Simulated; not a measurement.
A calculation on 1T (CdI2-type) PdTe2 returned lattice constant a 4.049 Å, lattice parameter c 5.045 Å, equilibrium volume per atom 23.87 Å³/atom, cohesive energy 3.71 eV/atom, formation enthalpy -0.347 eV/atom.

For reference: equilibrium volume per atom 24.14 Å³/atom (measured, temperature not stated, not corrected to a static lattice, from a published cell, pressure not stated; as tabulated in Pelayo et al. (2023), arXiv:2312.15371).

### Question
Which level of theory produced these numbers?
(A) PBE-D3(BJ)
(B) RPBE
(C) PBEsol-D3(BJ)
(D) revPBE

### Answer
A, PBE-D3(BJ)

The others give: RPBE 4.136 Å, 5.313 Å, 26.24 Å³/atom, 2.66 eV/atom, -0.280 eV/atom; PBEsol-D3(BJ) 3.995 Å, 4.938 Å, 22.76 Å³/atom, 4.25 eV/atom, -0.378 eV/atom; revPBE 4.126 Å, 5.279 Å, 25.95 Å³/atom, 2.74 eV/atom, -0.306 eV/atom.

Unless a cell is named, each level is at its own relaxed cell (PBE-D3(BJ) 23.87, PBEsol-D3(BJ) 22.76, revPBE 25.95, RPBE 26.24 Å³/atom).

Caveats: an element that serves as reference has a cell well above its measured volume (RPBE, revPBE); for a layered or molecular solid the relaxed cell lies over 5 % above the published volume, where the minimum can be shallow (RPBE, revPBE); the cell comes from a level without a dispersion term, which matters for the spacing of layers, chains or molecules (RPBE, revPBE). The program's density-functional and Hartree–Fock values are scalar-relativistic unless marked +SOC, with PAW data made under PBE.
